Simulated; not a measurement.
# CH₂N radical: one species, many methods

Aim: compute CH₂N radical with functionals from several rungs and with coupled cluster. The yardstick is the atomisation energy at the CCSD(T) limit.

Computed with an electronic-structure code, Gaussian basis. Level: functionals in def2-TZVPP, the program's frozen cores in correlated methods.

Levels to be run: LDA (SPW92), PBE-D4, revPBE-D4, BLYP-D4, r2SCAN-D4, B97M-V, PBE0-D4, B3LYP-D4, r2SCANh-D4, r2SCAN0-D4, HSE06-D4, BHLYP-D4, CAM-B3LYP-D4, LC-ωPBE, ωB97X-V, ωB97M-V, B2PLYP, PBE-QIDH; CCSD(T)/def2-SVP; CCSD(T)/def2-TZVPP; CCSD(T)/def2-QZVPP; extrapolation to the limit; RPA on PBE.

### Step 1. The geometry

An earlier PBE0-D4 in a triple-zeta def2 set relaxation fixed the geometry.

SMILES `C=[N]`, 4 atoms, charge 0, spin multiplicity 2.

Atoms are counted from 1 here; the program's logs count them from 0.

Bond lengths: C1–N2 1.237 Å, C1–H3 1.099 Å, C1–H4 1.099 Å. Angles: N2–C1–H3 121.4°, N2–C1–H4 121.4°, H3–C1–H4 117.1°.

### Step 2. LDA

This LDA is Slater exchange with PW92 correlation.

Input file in.yaml:

```yaml
crystal:
  periodic: [false, false, false]
  atoms:
    - {symbol: C, position_ang: [-0.013617, -0.011008, -0.014432]}
    - {symbol: N, position_ang: [0.728623, 0.588987, 0.772118]}
    - {symbol: H, position_ang: [-0.871571, 0.487458, -0.486025]}
    - {symbol: H, position_ang: [0.156575, -1.065438, -0.271662]}
basis:
  gaussian: {orbitals: def2-TZVPP}
magnetization: {spin_polarized: true, initial_magnetization: 1}
hamiltonian: {xc: lda}
output: {orbitals: {seedname: orbitals}}
```

Command:

```bash
dft run in.yaml --threads 2 --pin off --events-out ev --progress --plain --max-ram 20480MiB --backend cpu
```

The runs that follow: PBE-D4 (GGA); revPBE-D4 (GGA); BLYP-D4 (GGA); r2SCAN-D4 (meta-GGA); B97M-V (meta-GGA); PBE0-D4 (hybrid); B3LYP-D4 (hybrid); r2SCANh-D4 (hybrid); r2SCAN0-D4 (hybrid); HSE06-D4 (hybrid); BHLYP-D4 (hybrid); CAM-B3LYP-D4 (range-separated); LC-ωPBE (range-separated); ωB97X-V (range-separated); ωB97M-V (range-separated); B2PLYP (double hybrid); PBE-QIDH (double hybrid); CCSD(T) in def2-SVP; CCSD(T) in def2-TZVPP; CCSD(T) in def2-QZVPP; RPA on PBE orbitals.

**Question.** What will the summary of the whole plan be? Wanted: atomisation energy, CCSD(T)/CBS; farthest beyond LDA; mean size of error, GGA; mean size of error, meta-GGA; mean size of error, hybrid; mean size of error, range-separated; mean size of error, double hybrid; gap, smallest and largest; T1 diagnostic.

**Answer**, as computed:

| quantity | value |
| --- | --- |
| atomisation energy, CCSD(T)/CBS | 341.6 kcal/mol |
| functionals within 1.7 kcal/mol (0.5 %) | r2SCANh-D4, B2PLYP |
| farthest beyond LDA | PBE-D4 (+18.5 kcal/mol) |
| mean size of error, GGA | 13.3 kcal/mol |
| mean size of error, meta-GGA | 4.0 kcal/mol |
| mean size of error, hybrid | 5.7 kcal/mol |
| mean size of error, range-separated | 4.7 kcal/mol |
| mean size of error, double hybrid | 2.6 kcal/mol |
| gap, smallest and largest | 1.70 eV (LDA (SPW92)), 10.92 eV (LC-ωPBE) |
| T1 diagnostic | 0.0428 |
| triples share of the correlation energy | 4.1 % |

**Reading.** LDA overbinds by 57.0 kcal/mol (17 %). PBE-D4 is off by +18.5 kcal/mol. Double hybrids carry the basis error of their MP2 part in triple zeta, and no dispersion term here, so their miss is partly the set-up's. Taken by rung, double hybrid functionals do best (2.6 kcal/mol on average) and GGA ones worst beyond LDA (13.3 kcal/mol). Misses under about 1.7 kcal/mol are within the doubt on the reference itself, which lacks core-valence correlation, relativity and higher excitations. Hartree-Fock recovers 69 % of the binding; the rest is correlation. CCSD(T) in def2-SVP is off by -18.7 kcal/mol, which most functionals beat. Orbital gaps span 1.7 to 10.9 eV; exact exchange widens them. Against the measured enthalpy of formation, CCSD(T)/CBS is off by +2.2 kcal/mol and PBE-D4 by -16.2 kcal/mol. Left out at every level are anharmonicity, which would lower the calculated values a little, and the spin-orbit lowering of the C atoms, which would raise them a little; core-valence correlation, missing in the reference, would lower it. The UHF reference is spin-contaminated (⟨S²⟩ = 0.93 against 0.75).

**Sources of the measured values.**

From Active Thermochemical Tables 1.112, for the gas of CH2N at 298.15 K: enthalpy of formation 238.57 ± 0.95 kJ/mol.

Timing: 23 of the runs behind this (inputs of 4 atoms) took 0.51 to 4.1 s of wall time each (median 1.3 s), on 2 threads of AMD EPYC 7R13, plus one NVIDIA H100 GPU for one of the runs. Of these: revPBE-D4/def2-TZVPP single point, 0.56 s on 2 threads; PBE0-D4/def2-TZVPP single point, 0.86 s on 2 threads; CCSD(T)/def2-SVP single point, 1.1 s on 2 threads; LC-wPBE/def2-TZVPP single point, 1.5 s on 2 threads; B97M-V/def2-TZVPP single point, 2.2 s on 2 threads; PBE0-D4/def2-TZVP vibrational analysis, 4.1 s on 2 threads. The times give a sense of scale, and aren't a controlled comparison. The hosts and some GPUs were shared, and the program was a development build.
